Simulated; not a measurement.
# LiC+ (triplet): one geometry, many settings at distance C1–Li2 = 3.154 Å

Aim: run LiC+ (triplet) at one geometry under a spread of methods and options, and see what each costs and gives.

Method: the settings change from run to run; program: unnamed code, Gaussian basis.

39 further runs of the same task are left out: 19 for a known fault of the program, 15 that didn't finish, 5 set aside as unsound or not needed.

### Step 1. The system

The geometry derives from a PBE0/def2-TZVP stationary point (not a proven minimum). One bond is set to the value named and the two fragments are kept rigid.

2 atoms, charge 1, spin multiplicity 3.

Atoms are counted from 1 here; the program's logs count them from 0.

No contacts short enough for the rule that draws bonds.

### Step 2. MRCISD+Q(2,3)/6-31G

The input, in.yaml:

```yaml
crystal:
  periodic: [false, false, false]
  atoms:
    - {symbol: C, position_ang: [0.000000, 0.000000, 0.000000]}
    - {symbol: Li, position_ang: [0.000000, 0.000000, 3.154000]}
basis:
  gaussian: {orbitals: 6-31G}
total_charge: 1
magnetization: {spin_polarized: false, initial_magnetization: 2}
correlation: {method: fic_mrcisd_q, electrons: outside_noble_gas, active_space: {window: {electrons: 2, orbitals: 3}}}
```

The run is started by

```
dft run in.yaml --threads 1 --pin off --events-out ev --progress --plain --max-ram 2393MiB
```

The program printed:

```text
Functional definition: HF
  name "HF"
  cite "Fock, Z. Phys. 61, 126 (1930) doi:10.1007/BF01340294"
  parent pbe
  exchange = exact_x
  correlation = 0
253 factors; integrals over basis functions are off by at most 1.5e-4 eV
mean field evaluation 1: about -1222.1358 eV, gradient 8.0e0 eV
mean field evaluation 2: about -1222.1400 eV, gradient 7.9e0 eV
mean field evaluation 4: about -1222.4024 eV, gradient 8.9e-1 eV
mean field evaluation 8: about -1222.4161 eV, gradient 7.7e-4 eV
mean field evaluation 16: about -1222.2247 eV, gradient 4.5e0 eV
mean field evaluation 32: about -1222.0541 eV, gradient 3.5e-6 eV
mean field evaluation 64: about -1222.4152 eV, gradient 9.4e-2 eV
mean field evaluation 96: about -1222.0541 eV, gradient 4.3e-6 eV
mean field -1222.41612670 eV, -44.9229640726 hartree, gradient 2.1e-6 eV, S^2 2.000000; 11 other end points of the search recorded, 0 dependent functions left out
reference -1222.41612670 eV, -44.9229640726 hartree; 5, 3 occupied and 13, 15 virtual orbitals, 253 factors
state -1222.41612670 eV, -44.9229640726 hartree
contracted CI cycle   1: correlation 0.00000000 eV, 0.0000000000 hartree, residual 6.45e0 eV
contracted CI cycle   2: correlation -1.02393549 eV, -0.0376289352 hartree, residual 1.27e0 eV
contracted CI cycle   3: correlation -1.06880270 eV, -0.0392777747 hartree, residual 2.94e-1 eV
contracted CI cycle   4: correlation -1.07123638 eV, -0.0393672108 hartree, residual 7.76e-2 eV
contracted CI cycle   5: correlation -1.07144395 eV, -0.0393748390 hartree, residual 3.37e-2 eV
contracted CI cycle   6: correlation -1.07149569 eV, -0.0393767404 hartree, residual 1.69e-2 eV
contracted CI cycle   7: correlation -1.07150467 eV, -0.0393770702 hartree, residual 6.24e-3 eV
contracted CI cycle   8: correlation -1.07150605 eV, -0.0393771210 hartree, residual 2.27e-3 eV
contracted CI cycle   9: correlation -1.07150621 eV, -0.0393771268 hartree, residual 7.49e-4 eV
state -1222.41612670 eV, -44.9229640726 hartree; corrected -1223.52451333 eV, -44.9636965300 hartree
WARN: 1 active orbitals are nearly empty or full. The corrections depend on them more than the energy does, and are more stable in an active space without them
Total energy: -1223.52451333 eV, -44.9636965300 hartree
```

Wall time 0.39 s (1 thread of Arm Neoverse V2, shared host).

From the report: 4 determinants; active occupations 1.00, 1.00, 0.00. The report marks this result as in doubt.

### Step 3. CCSD(T) on UHF/cc-pVDZ

The input, in.yaml:

```yaml
crystal:
  periodic: [false, false, false]
  atoms:
    - {symbol: C, position_ang: [0.000000, 0.000000, 0.000000]}
    - {symbol: Li, position_ang: [0.000000, 0.000000, 3.154000]}
basis:
  gaussian: {orbitals: cc-pVDZ}
total_charge: 1
magnetization: {spin_polarized: true, initial_magnetization: 2}
correlation: {method: ccsd_t, electrons: valence, diis_vectors: 1}
```

Same command.

The program printed:

```text
Functional definition: HF
  name "HF"
  cite "Fock, Z. Phys. 61, 126 (1930) doi:10.1007/BF01340294"
  parent pbe
  exchange = exact_x
  correlation = 0
263 factors; integrals over basis functions are off by at most 6.5e-4 eV
mean field evaluation 1: about -1222.2332 eV, gradient 7.9e0 eV
mean field evaluation 2: about -1222.2339 eV, gradient 7.9e0 eV
mean field evaluation 4: about -1222.6655 eV, gradient 4.9e-1 eV
mean field evaluation 8: about -1222.6710 eV, gradient 2.3e-3 eV
mean field evaluation 16: about -1216.0637 eV, gradient 1.4e1 eV
mean field evaluation 32: about -1222.3546 eV, gradient 4.8e-5 eV
mean field evaluation 64: about -1220.9396 eV, gradient 7.4e0 eV
mean field evaluation 96: about -1214.6047 eV, gradient 8.0e-2 eV
mean field evaluation 128: about -1222.6710 eV, gradient 6.5e-4 eV
mean field evaluation 160: about -1222.3538 eV, gradient 1.4e-2 eV
mean field -1222.67095734 eV, -44.9323289260 hartree, gradient 3.3e-6 eV, S^2 2.006450; 10 other end points of the search recorded, 0 dependent functions left out
determinant -1222.67095734 eV, -44.9323289260 hartree, with singles and doubles -1224.65826483 eV, -45.0053611293 hartree
determinant -1222.35456334 eV, -44.9207016611 hartree, with singles and doubles -1224.33432652 eV, -44.9934566159 hartree
determinant -1222.67095734 eV, -44.9323289260 hartree, with singles and doubles -1224.67271734 eV, -45.0058922494 hartree
determinant -1222.35456334 eV, -44.9207016611 hartree, with singles and doubles -1224.34836398 eV, -44.9939724830 hartree
1 core orbitals not correlated: weight in the atoms' cores, before any rotation towards them, 1.000 or more for the frozen orbitals, at most 0.000 for the correlated occupied ones
reference -1222.67095734 eV, -44.9323289260 hartree; 4, 2 occupied and 23, 25 virtual orbitals, 263 factors
second order -1.42554686 eV of doubles, -0.00000000 eV of singles
cycle   1  -2.00175952 eV  change    4.9e-7 eV  update   2.3e-6
perturbative correction -0.02823600 eV, -0.0010376539 hartree
Total energy: -1224.70095286 eV, -45.0069298854 hartree
```

Wall time 0.78 s (1 thread of Arm Neoverse V2, shared host).

From the report: ⟨S²⟩ of the determinant 2.006 (pure triplet: 2.00); correlation -2.0300 eV; T1 0.009; largest double amplitude 0.08.

### Step 4. MP2 on UHF/def2-SVP

The input, in.yaml:

```yaml
crystal:
  periodic: [false, false, false]
  atoms:
    - {symbol: C, position_ang: [0.000000, 0.000000, 0.000000]}
    - {symbol: Li, position_ang: [0.000000, 0.000000, 3.154000]}
basis:
  gaussian: {orbitals: def2-SVP}
total_charge: 1
magnetization: {spin_polarized: true, initial_magnetization: 2}
correlation: {method: mp2, electrons: all}
output: {forces: true}
```

Same command.

The program printed:

```text
Functional definition: HF
  name "HF"
  cite "Fock, Z. Phys. 61, 126 (1930) doi:10.1007/BF01340294"
  parent pbe
  exchange = exact_x
  correlation = 0
273 factors; integrals over basis functions are off by at most 3.6e-4 eV
mean field evaluation 1: about -1221.0289 eV, gradient 7.5e0 eV
mean field evaluation 2: about -1221.0308 eV, gradient 7.5e0 eV
mean field evaluation 4: about -1221.4364 eV, gradient 5.3e-1 eV
mean field evaluation 8: about -1221.4427 eV, gradient 3.6e-3 eV
mean field evaluation 16: about -1221.4427 eV, gradient 1.1e-4 eV
mean field evaluation 32: about -1221.4008 eV, gradient 1.4e0 eV
mean field -1221.44267033 eV, -44.8871902112 hartree, gradient 7.4e-6 eV, S^2 2.006069; 8 other end points of the search recorded, 0 dependent functions left out
reference -1221.44267033 eV, -44.8871902112 hartree; 5, 3 occupied and 18, 20 virtual orbitals, 273 factors
second order -1.46761800 eV of doubles, -0.00000000 eV of singles
the calculation of the forces begins
Total energy: -1222.91028833 eV, -44.9411241779 hartree
Atom 0 at     0.000000     0.000000     0.000000 Å, force    -0.000000    -0.000000     0.231085 eV/Å
Atom 1 at     0.000000     0.000000     3.154000 Å, force    -0.000000     0.000000    -0.231085 eV/Å
Dipole moment:    -0.000000     0.000000     1.916953 e Å
```

Wall time 0.18 s (1 thread of Arm Neoverse V2, shared host).

From the report: ⟨S²⟩ of the determinant 2.006 (pure triplet: 2.00).

### Step 5. HF/6-31G

The input, in.yaml:

```yaml
crystal:
  periodic: [false, false, false]
  atoms:
    - {symbol: C, position_ang: [0.000000, 0.000000, 0.000000]}
    - {symbol: Li, position_ang: [0.000000, 0.000000, 3.154000]}
basis:
  gaussian: {orbitals: 6-31G}
total_charge: 1
magnetization: {spin_polarized: true, initial_magnetization: 2}
hamiltonian: {xc: hf}
output: {forces: true, orbitals: {seedname: orbitals}}
```

The command is unchanged.

The program printed:

```text
Functional definition: HF
  name "HF"
  cite "Fock, Z. Phys. 61, 126 (1930) doi:10.1007/BF01340294"
  parent pbe
  exchange = exact_x
  correlation = 0
253 factors; integrals over basis functions are off by at most 1.5e-4 eV
mean field evaluation 1: about -1222.1042 eV, gradient 6.6e0 eV
mean field evaluation 2: about -1222.1112 eV, gradient 6.6e0 eV
mean field evaluation 4: about -1222.4377 eV, gradient 4.8e-1 eV
mean field evaluation 8: about -1222.4437 eV, gradient 1.1e-3 eV
mean field evaluation 16: about -1222.3015 eV, gradient 3.4e-1 eV
mean field evaluation 32: about -1214.0581 eV, gradient 2.8e0 eV
mean field -1222.44369976 eV, -44.9239773640 hartree, gradient 1.5e-5 eV, S^2 2.002536; 2 other end points of the search recorded, 0 dependent functions left out
the calculation of the forces begins
reference -1222.44369976 eV, -44.9239773640 hartree; 5, 3 occupied and 13, 15 virtual orbitals, 253 factors
Total energy: -1222.44369976 eV, -44.9239773640 hartree
Atom 0 at     0.000000     0.000000     0.000000 Å, force     0.000000    -0.000000     0.268199 eV/Å
Atom 1 at     0.000000     0.000000     3.154000 Å, force    -0.000000    -0.000000    -0.268199 eV/Å
Dipole moment:     0.000000     0.000000     1.903397 e Å
```

It took 0.15 s on 1 thread of Arm Neoverse V2, shared host.

From the report: ⟨S²⟩ of the determinant 2.003 (pure triplet: 2.00).

### Step 6. CASSCF(6,6)/STO-3G

The input, in.yaml:

```yaml
crystal:
  periodic: [false, false, false]
  atoms:
    - {symbol: C, position_ang: [0.000000, 0.000000, 0.000000]}
    - {symbol: Li, position_ang: [0.000000, 0.000000, 3.154000]}
basis:
  gaussian: {orbitals: STO-3G}
total_charge: 1
magnetization: {spin_polarized: false, initial_magnetization: 2}
correlation: {active_space: {window: {electrons: 6, orbitals: 6}, states: [{multiplicity: 3, weights: [1, 0.5, 1]}, {multiplicity: 5, weights: [1]}], root: 0}}
```

Same command.

The program printed:

```text
Functional definition: HF
  name "HF"
  cite "Fock, Z. Phys. 61, 126 (1930) doi:10.1007/BF01340294"
  parent pbe
  exchange = exact_x
  correlation = 0
145 factors; integrals over basis functions are off by at most 6.5e-8 eV
mean field evaluation 1: about -1206.9646 eV, gradient 2.9e0 eV
mean field evaluation 2: about -1206.9689 eV, gradient 2.9e0 eV
mean field evaluation 4: about -1206.8967 eV, gradient 2.4e0 eV
mean field evaluation 8: about -1207.1146 eV, gradient 2.2e-1 eV
mean field evaluation 16: about -1207.1116 eV, gradient 5.5e-1 eV
mean field evaluation 32: about -1206.5770 eV, gradient 4.0e-1 eV
mean field evaluation 64: about -1206.5208 eV, gradient 5.0e-1 eV
mean field -1207.11613298 eV, -44.3606996744 hartree, gradient 8.4e-7 eV, S^2 2.000000; 9 other end points of the search recorded, 0 dependent functions left out
reference -1207.11613298 eV, -44.3606996744 hartree; 5, 3 occupied and 5, 7 virtual orbitals, 145 factors
state -1207.72757909 eV, -44.3831699044 hartree
state -1207.72753229 eV, -44.3831681844 hartree
state -1207.15060006 eV, -44.3619663160 hartree
state -1204.32202001 eV, -44.2580179167 hartree
Total energy: -1207.72757909 eV, -44.3831699044 hartree
```

Wall time 0.51 s (1 thread of Arm Neoverse V2, shared host).

From the report: 400 determinants; active occupations (of the averaged states) 2.00, 1.68, 0.86, 0.73, 0.73, 0.01.

### Step 7. NEVPT2(4,8)/def2-mTZVP

The input, in.yaml:

```yaml
crystal:
  periodic: [false, false, false]
  atoms:
    - {symbol: C, position_ang: [0.000000, 0.000000, 0.000000]}
    - {symbol: Li, position_ang: [0.000000, 0.000000, 3.154000]}
basis:
  gaussian: {orbitals: def2-mTZVP, fitting: {mean_field: def2-universal-jkfit}}
total_charge: 1
magnetization: {spin_polarized: false, initial_magnetization: 2}
correlation: {method: sc_nevpt2, electrons: outside_noble_gas, active_space: {window: {electrons: 4, orbitals: 8}}}
```

Launched as before.

The program printed:

```text
Functional definition: HF
  name "HF"
  cite "Fock, Z. Phys. 61, 126 (1930) doi:10.1007/BF01340294"
  parent pbe
  exchange = exact_x
  correlation = 0
126 factors; integrals over basis functions are off by at most 1.2e0 eV
mean field evaluation 1: about -1222.3162 eV, gradient 1.0e1 eV
mean field evaluation 2: about -1222.6313 eV, gradient 1.8e0 eV
mean field evaluation 4: about -1222.6715 eV, gradient 4.5e-1 eV
mean field evaluation 8: about -1220.6416 eV, gradient 1.1e1 eV
mean field evaluation 16: about -1222.3323 eV, gradient 1.3e-4 eV
mean field evaluation 32: about -1222.6488 eV, gradient 6.4e-1 eV
mean field -1222.67669747 eV, -44.9325398720 hartree, gradient 2.5e-6 eV, S^2 2.000000; 9 other end points of the search recorded, 0 dependent functions left out
reference -1222.67669747 eV, -44.9325398720 hartree; 5, 3 occupied and 22, 24 virtual orbitals, 126 factors
state -1224.05969113 eV, -44.9833639515 hartree
state -1224.05969113 eV, -44.9833639515 hartree; corrected -1224.67621345 eV, -45.0060207289 hartree
Total energy: -1224.67621345 eV, -45.0060207289 hartree
```

Wall time 4.5 s (1 thread of Arm Neoverse V2, shared host).

From the report: 240 determinants; active occupations 1.94, 1.00, 0.99, 0.04, 0.01, 0.01, 0.01, 0.00.

### Step 8. CASCI(2,6)/def2-mTZVP

The input, in.yaml:

```yaml
crystal:
  periodic: [false, false, false]
  atoms:
    - {symbol: C, position_ang: [0.000000, 0.000000, 0.000000]}
    - {symbol: Li, position_ang: [0.000000, 0.000000, 3.154000]}
basis:
  gaussian: {orbitals: def2-mTZVP}
total_charge: 1
magnetization: {spin_polarized: false, initial_magnetization: 2}
correlation: {active_space: {window: {electrons: 2, orbitals: 6}, fixed_orbitals: true}}
```

The command is unchanged.

The program printed:

```text
Functional definition: HF
  name "HF"
  cite "Fock, Z. Phys. 61, 126 (1930) doi:10.1007/BF01340294"
  parent pbe
  exchange = exact_x
  correlation = 0
274 factors; integrals over basis functions are off by at most 4.4e-4 eV
mean field evaluation 1: about -1222.3114 eV, gradient 1.0e1 eV
mean field evaluation 2: about -1222.3165 eV, gradient 1.0e1 eV
mean field evaluation 4: about -1222.6671 eV, gradient 9.4e-1 eV
mean field evaluation 8: about -1222.6750 eV, gradient 2.7e-1 eV
mean field evaluation 16: about -1222.6256 eV, gradient 2.7e0 eV
mean field evaluation 32: about -1222.3322 eV, gradient 7.5e-5 eV
mean field evaluation 64: about -1222.2998 eV, gradient 2.3e0 eV
mean field -1222.67661336 eV, -44.9325367809 hartree, gradient 1.5e-6 eV, S^2 2.000000; 9 other end points of the search recorded, 0 dependent functions left out
reference -1222.67661336 eV, -44.9325367809 hartree; 5, 3 occupied and 22, 24 virtual orbitals, 274 factors
state -1222.67673325 eV, -44.9325411869 hartree
Total energy: -1222.67673325 eV, -44.9325411869 hartree
```

It took 0.18 s on 1 thread of Arm Neoverse V2, shared host.

From the report: 8 determinants; active occupations 1.00, 1.00, 0.00, 0.00, 0.00, 0.00.

### Step 9. CCSD on ROHF/cc-pVTZ

The input, in.yaml:

```yaml
crystal:
  periodic: [false, false, false]
  atoms:
    - {symbol: C, position_ang: [0.000000, 0.000000, 0.000000]}
    - {symbol: Li, position_ang: [0.000000, 0.000000, 3.154000]}
basis:
  gaussian: {orbitals: cc-pVTZ}
total_charge: 1
magnetization: {spin_polarized: false, initial_magnetization: 2}
correlation: {method: ccsd, electrons: valence}
scf: {lower_state_search: full}
```

The command is unchanged.

The program printed:

```text
Functional definition: HF
  name "HF"
  cite "Fock, Z. Phys. 61, 126 (1930) doi:10.1007/BF01340294"
  parent pbe
  exchange = exact_x
  correlation = 0
340 factors; integrals over basis functions are off by at most 1.2e-3 eV
mean field evaluation 1: about -1222.3404 eV, gradient 1.0e1 eV
mean field evaluation 2: about -1222.3409 eV, gradient 1.0e1 eV
mean field evaluation 4: about -1222.6712 eV, gradient 9.5e-1 eV
mean field evaluation 8: about -1222.6830 eV, gradient 2.0e-3 eV
mean field evaluation 16: about -1222.6764 eV, gradient 5.1e-1 eV
mean field evaluation 32: about -1222.3323 eV, gradient 6.5e-2 eV
mean field evaluation 64: about -1222.5127 eV, gradient 6.2e-1 eV
mean field evaluation 96: about -1222.3323 eV, gradient 5.0e-2 eV
mean field evaluation 128: about -1222.6809 eV, gradient 3.1e-1 eV
mean field evaluation 160: about -1222.6830 eV, gradient 8.3e-6 eV
mean field evaluation 192: about -1214.5084 eV, gradient 5.8e0 eV
mean field evaluation 224: about -1222.3323 eV, gradient 3.7e-4 eV
mean field evaluation 256: about -1222.3323 eV, gradient 2.4e-6 eV
mean field -1222.68304809 eV, -44.9327732531 hartree, gradient 8.3e-6 eV, S^2 2.000000; 15 other end points of the search recorded, 0 dependent functions left out
mean field evaluation 288: about -1222.5147 eV, gradient 6.6e-1 eV
determinant -1222.68304809 eV, -44.9327732531 hartree, with singles and doubles -1225.59763596 eV, -45.0398823817 hartree
determinant -1222.33234798 eV, -44.9198852616 hartree, with singles and doubles -1225.28173402 eV, -45.0282731995 hartree
determinant -1222.68304809 eV, -44.9327732531 hartree, with singles and doubles -1225.53360093 eV, -45.0375291378 hartree
determinant -1222.33234798 eV, -44.9198852616 hartree, with singles and doubles -1225.21435633 eV, -45.0257971151 hartree
1 core orbitals not correlated: weight in the atoms' cores, before any rotation towards them, 1.000 or more for the frozen orbitals, at most 0.000 for the correlated occupied ones
reference -1222.68304809 eV, -44.9327732531 hartree; 4, 2 occupied and 55, 57 virtual orbitals, 340 factors
second order -2.16261635 eV of doubles, -0.08278276 eV of singles
cycle   1  -2.85055099 eV  change    1.8e-6 eV  update   2.5e-6
Total energy: -1225.53359909 eV, -45.0375290699 hartree
```

It took 2.4 s on 1 thread of Arm Neoverse V2, shared host.

From the report: correlation -2.8506 eV; T1 0.017; largest double amplitude 0.08.

### Step 10. BCCD(T) on ROHF/6-31G

The input, in.yaml:

```yaml
crystal:
  periodic: [false, false, false]
  atoms:
    - {symbol: C, position_ang: [0.000000, 0.000000, 0.000000]}
    - {symbol: Li, position_ang: [0.000000, 0.000000, 3.154000]}
basis:
  gaussian: {orbitals: 6-31G}
total_charge: 1
magnetization: {spin_polarized: false, initial_magnetization: 2}
correlation: {method: bccd_t, electrons: outside_noble_gas}
accuracy: high
scf: {omitted_lower_state_checks: [cluster_reference]}
```

Same command.

The program printed:

```text
Functional definition: HF
  name "HF"
  cite "Fock, Z. Phys. 61, 126 (1930) doi:10.1007/BF01340294"
  parent pbe
  exchange = exact_x
  correlation = 0
these checks for a lower state are left out or cut short: cluster_reference
398 factors; integrals over basis functions are off by at most 3.1e-9 eV
mean field evaluation 1: about -1222.1358 eV, gradient 8.0e0 eV
mean field evaluation 2: about -1222.1400 eV, gradient 7.9e0 eV
mean field evaluation 4: about -1222.4024 eV, gradient 8.9e-1 eV
mean field evaluation 8: about -1222.4161 eV, gradient 7.7e-4 eV
mean field evaluation 16: about -1216.0675 eV, gradient 1.4e1 eV
mean field evaluation 32: about -1222.0532 eV, gradient 2.8e-1 eV
mean field evaluation 64: about -1222.0861 eV, gradient 2.7e-1 eV
mean field evaluation 96: about -1222.0541 eV, gradient 1.1e-7 eV
mean field -1222.41612888 eV, -44.9229641529 hartree, gradient 1.6e-8 eV, S^2 2.000000; 11 other end points of the search recorded, 0 dependent functions left out
2 core orbitals not correlated: weight in the atoms' cores, before any rotation towards them, 1.000 or more for the frozen orbitals, at most 0.000 for the correlated occupied ones
reference -1222.41612888 eV, -44.9229641529 hartree; 3, 1 occupied and 13, 15 virtual orbitals, 398 factors
second order -0.66912766 eV of doubles, -0.01677533 eV of singles
cycle   1  -0.91879435 eV  change   -2.3e-1 eV  update   4.4e-2
cycle   2  -1.06998981 eV  change   -1.5e-1 eV  update   2.1e-2
cycle   3  -1.07679921 eV  change   -6.8e-3 eV  update   4.5e-3
cycle   4  -1.07837290 eV  change   -1.6e-3 eV  update   1.5e-3
cycle   5  -1.07871793 eV  change   -3.5e-4 eV  update   7.3e-4
cycle   6  -1.07842688 eV  change    2.9e-4 eV  update   2.5e-4
cycle   7  -1.07843763 eV  change   -1.1e-5 eV  update   1.0e-4
cycle   8  -1.07850409 eV  change   -6.6e-5 eV  update   3.6e-5
cycle   9  -1.07848140 eV  change    2.3e-5 eV  update   1.1e-5
cycle  10  -1.07848150 eV  change   -1.0e-7 eV  update   3.7e-6
cycle  11  -1.07848138 eV  change    1.2e-7 eV  update   1.4e-6
cycle  12  -1.07848277 eV  change   -1.4e-6 eV  update   5.0e-7
cycle  13  -1.07848272 eV  change    4.5e-8 eV  update   1.9e-7
cycle  14  -1.07848255 eV  change    1.7e-7 eV  update   7.9e-8
cycle  15  -1.07848255 eV  change    8.2e-9 eV  update   2.7e-8
cycle  16  -1.07848254 eV  change    1.1e-8 eV  update   1.4e-8
cycle  17  -1.07848250 eV  change    3.6e-8 eV  update   2.8e-8
cycle  18  -1.07848250 eV  change   -4.1e-9 eV  update   1.2e-8
cycle  19  -1.07848251 eV  change   -4.2e-9 eV  update   3.8e-9
cycle  20  -1.07848251 eV  change   -1.6e-9 eV  update   1.4e-9
cycle  21  -1.07848251 eV  change   1.1e-10 eV  update  5.6e-10
cycle  22  -1.07848251 eV  change   2.9e-10 eV  update  2.1e-10
perturbative correction -0.01132979 eV, -0.0004163619 hartree
Total energy: -1223.50594117 eV, -44.9630140160 hartree
Checks for a lower state left out: cluster_reference
```

Run time: 0.45 s. Hardware: 1 thread of Arm Neoverse V2, shared host.

From the report: correlation -1.0898 eV; largest double amplitude 0.09.

### Step 11. All runs side by side

 † marks a result that the program doubts.

```csv
level,correlated,functions,energy (eV),time
"MRCISD+Q(2,3)/6-31G †",outside noble gas,18,-1223.5245,0.39 s
CCSD(T) on UHF/cc-pVDZ,valence,28,-1224.7010,0.78 s
MP2 on UHF/def2-SVP,all,23,-1222.9103,0.18 s
HF/6-31G,,18,-1222.4437,0.15 s
"CASSCF(6,6)/STO-3G (lowest root of an average)",,10,-1207.7276,0.51 s
"NEVPT2(4,8)/def2-mTZVP",outside noble gas,27,-1224.6762,4.5 s
"CASCI(2,6)/def2-mTZVP",,27,-1222.6767,0.18 s
CCSD on ROHF/cc-pVTZ,valence,60,-1225.5336,2.4 s
BCCD(T) on ROHF/6-31G,outside noble gas,18,-1223.5059,0.45 s
```

### Step 12. Results

| quantity | value |
| --- | --- |
| runs | 9 |
| quickest | HF/6-31G, 0.15 s |
| slowest | NEVPT2(4,8)/def2-mTZVP, 4.5 s |

In words: Total energies in different bases, with other cores or another treatment of relativity can't be set against each other. NEVPT2(4,8)/def2-mTZVP took 30 times as long as HF/6-31G; the jobs differ in more than the method.
